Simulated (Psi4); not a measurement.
# Two attempts at CH5N (methylamine)

Wanted: energy and one-electron properties of CH5N (methylamine), VV10/3-21G (sfX2C, density fitting).

Program for the calculation: Psi4 1.11.

1 further run of the same task is left out (it didn't finish).

**Measured values to compare with.**

NIST CCCBDB quotes, for the gas: dipole moment 1.31 D.

How close the calculation comes is told below.

## (1) The structure to begin with

CH5N: 7 atoms, total charge 0, spin state singlet. SMILES: `CN`. The coordinates come from a PBE0-D4/def2-TZVP relaxation.

Bond lengths: C1–N2 1.453 Å, C1–H3 1.100 Å, C1–H4 1.092 Å, C1–H5 1.092 Å, N2–H6 1.012 Å, N2–H7 1.012 Å. Angles: C1–N2–H6 110.6°, C1–N2–H7 110.6°, N2–C1–H3 115.4°, N2–C1–H4 109.4°, N2–C1–H5 109.4°, H6–N2–H7 106.7°, H3–C1–H4 107.7°, H3–C1–H5 107.7°, H4–C1–H5 106.9°.

## (2) First attempt

The input, input.in:

```
memory 1.6 GB

molecule mol {
  0 1
  C     -0.473800    -0.138400    -0.281500
  N      0.801600     0.390900     0.170500
  H      0.022800    -0.690700    -1.212500
  H     -0.327200    -0.690700    -1.212500
  H     -1.150500     0.689300    -0.505500
  H      1.448000    -0.360600     0.373500
  H      0.686300     0.915800     1.027900
  units angstrom
}

set globals {
  basis 3-21G
  reference rks
  scf_type disk_df
  relativistic x2c
}

E, wfn = energy('vv10', return_wfn=True)
oeprop(wfn, 'NO_OCCUPATIONS', 'LOWDIN_CHARGES', 'MULLIKEN_CHARGES', title='VV10')
```

Started as:

```
$ psi4 -i input.in -o input.out -n 1
```

input.out:

```text
[...]
  Running in c1 symmetry.
[...]
  Nuclear repulsion =   43.328303562367601
[...]
  Multiplicity = 1
[...]
  Nalpha       = 9
  Nbeta        = 9
[...]
    Number of basis functions: 28
[...]
    WARNING: The X2C and Dirac Hamiltonians have substatially different eigenvalues!
             This is probably caused by the recontraction of the basis set.
[...]
   @DF-RKS iter   1:   -94.68784893525863   -5.21470e-03   2.39242e-02 DIIS/ADIIS
[...]
   @DF-RKS iter   9:   -94.88830896078598   -2.21983e-09   9.24815e-08 DIIS
[...]
    Orbital Energies [Eh]
    ---------------------
    Doubly Occupied:
       1A    -13.942535     2A     -9.884655     3A     -0.850065
       4A     -0.740381     5A     -0.490137     6A     -0.413905
       7A     -0.354329     8A     -0.225729     9A     -0.065500
[...]
  @DF-RKS Final Energy:   -94.88830896078598
   => Energetics <=
    Nuclear Repulsion Energy =             43.3283035623676014
    One-Electron Energy =                -212.0618306272224913
    Two-Electron Energy =                  88.2974998643068574
    DFT Exchange-Correlation Energy =     -14.5269401627105186
    Empirical Dispersion Energy =           0.0000000000000000
    VV10 Nonlocal Energy =                  0.0746584024725610
    Total Energy =                        -94.8883089607859773
[...]
 Multipole Moments:
 ------------------------------------------------------------------------------------
     Multipole            Electronic (a.u.)      Nuclear  (a.u.)        Total (a.u.)
 ------------------------------------------------------------------------------------
 L = 1.  Multiply by 2.5417464519 to convert [e a0] to [Debye]
 Dipole X            :          0.6662152           -0.3046452            0.3615700
 Dipole Y            :          0.6314710           -0.6840578           -0.0525867
 Dipole Z            :          0.6609532           -1.0519560           -0.3910028
 Magnitude           :                                                    0.5351462
[...]
  Mulliken Charges: (a.u.)
   Center  Symbol    Alpha    Beta     Spin     Total
       1     C     3.20938  3.20938  0.00000 -0.41876
       2     N     3.84819  3.84819  0.00000 -0.69638
       3     H     0.40108  0.40108  0.00000  0.19784
       4     H     0.40563  0.40563  0.00000  0.18874
       5     H     0.40643  0.40643  0.00000  0.18714
       6     H     0.37090  0.37090  0.00000  0.25821
       7     H     0.35839  0.35839  0.00000  0.28321
   Total alpha =  9.00000, Total beta =  9.00000, Total charge = -0.00000
  Lowdin Charges: (a.u.)
[...]
```

It took 1.7 min on 1 thread of Intel Xeon Platinum 8259CL at 2.50GHz (Skylake/Cascade Lake), shared host; peak memory 0.33 GiB.

## (3) Reading the log

The program ended normally, but the settings are unsound, so its numbers aren't properties of the molecule.

What is wrong: two atoms lie on top of or far too near each other. As the program read them, the closest atoms are 0.35 Å apart, against 1.01 Å in the sound input.

## (4) The mended input

The input, ch5n.inp:

```
memory 1600 mb

molecule system {
  0 1
  C
  N 1 1.452965
  H 1 1.099826 2 115.35561
  H 1 1.092377 3 107.73623 2 122.46097
  H 1 1.092331 4 106.94629 3 -115.59514
  H 2 1.011827 1 110.64771 5 -179.34126
  H 2 1.011904 6 106.74206 1 120.44871
}

set basis 3-21G
set reference rks
set scf_type disk_df
set relativistic x2c

E, wfn = energy("vv10", return_wfn=True)
oeprop(wfn, "NO_OCCUPATIONS", "LOWDIN_CHARGES", "MULLIKEN_CHARGES", title="VV10")
```

Started as:

```
$ psi4 -i ch5n.inp -o ch5n.out -n 1
```

ch5n.out:

```text
[...]
  Running in c1 symmetry.
[...]
  Nuclear repulsion =   42.140878594563354
[...]
  Multiplicity = 1
[...]
  Nalpha       = 9
  Nbeta        = 9
[...]
    Number of basis functions: 28
[...]
    WARNING: The X2C and Dirac Hamiltonians have substatially different eigenvalues!
             This is probably caused by the recontraction of the basis set.
[...]
   @DF-RKS iter   1:   -95.24810049749733   -1.31773e-01   2.62649e-02 ADIIS/DIIS
[...]
   @DF-RKS iter   8:   -95.49110550986931   -2.22404e-09   1.80876e-07 DIIS
[...]
    Orbital Energies [Eh]
    ---------------------
    Doubly Occupied:
       1A    -13.938030     2A     -9.886500     3A     -0.792253
       4A     -0.587343     5A     -0.432031     6A     -0.384184
       7A     -0.349714     8A     -0.315265     9A     -0.152165
[...]
  @DF-RKS Final Energy:   -95.49110550986931
   => Energetics <=
    Nuclear Repulsion Energy =             42.1408785945633539
    One-Electron Energy =                -211.2431142042337910
    Two-Electron Energy =                  87.9411316155426022
    DFT Exchange-Correlation Energy =     -14.4043231150394213
    Empirical Dispersion Energy =           0.0000000000000000
    VV10 Nonlocal Energy =                  0.0743215992979260
    Total Energy =                        -95.4911055098693140
[...]
 Multipole Moments:
 ------------------------------------------------------------------------------------
     Multipole            Electronic (a.u.)      Nuclear  (a.u.)        Total (a.u.)
 ------------------------------------------------------------------------------------
 L = 1.  Multiply by 2.5417464519 to convert [e a0] to [Debye]
 Dipole X            :          0.0000683           -0.0001713           -0.0001030
 Dipole Y            :         -0.1215797            0.6973995            0.5758198
 Dipole Z            :          1.0684719           -1.1706393           -0.1021674
 Magnitude           :                                                    0.5848133
[...]
  Mulliken Charges: (a.u.)
   Center  Symbol    Alpha    Beta     Spin     Total
       1     C     3.21504  3.21504  0.00000 -0.43008
       2     N     3.81416  3.81416  0.00000 -0.62832
       3     H     0.42451  0.42451  0.00000  0.15099
       4     H     0.40033  0.40033  0.00000  0.19934
       5     H     0.40032  0.40032  0.00000  0.19936
       6     H     0.37281  0.37281  0.00000  0.25437
       7     H     0.37283  0.37283  0.00000  0.25435
   Total alpha =  9.00000, Total beta =  9.00000, Total charge =  0.00000
  Lowdin Charges: (a.u.)
[...]
```

Run time: 91 s. Hardware: 1 thread of Intel Xeon Platinum 8259CL at 2.50GHz (Skylake/Cascade Lake), shared host; peak memory 0.33 GiB.

Atomic charges (e):

| atom | Löwdin | Mulliken |
| --- | --- | --- |
| C1 | -0.182 | -0.430 |
| N2 | -0.340 | -0.628 |
| H3 | +0.047 | +0.151 |
| H4 | +0.085 | +0.199 |
| H5 | +0.086 | +0.199 |
| H6 | +0.152 | +0.254 |
| H7 | +0.152 | +0.254 |

## (5) Outcome

Level: VV10/3-21G (sfX2C, density fitting).

| quantity | value |
| --- | --- |
| total energy | -95.49111 Eh |
| dipole moment | 1.49 D |
| HOMO energy | -4.14 eV |
| LUMO energy | 2.39 eV |
| HOMO–LUMO gap | 6.53 eV |

The first attempt's energy was +16.403 eV off this one. Mulliken charges run from -0.63 on N2 to +0.25 on H6. The measured dipole moment is 1.31 D (NIST CCCBDB); the computed value is 0.18 D (13 %) too high.
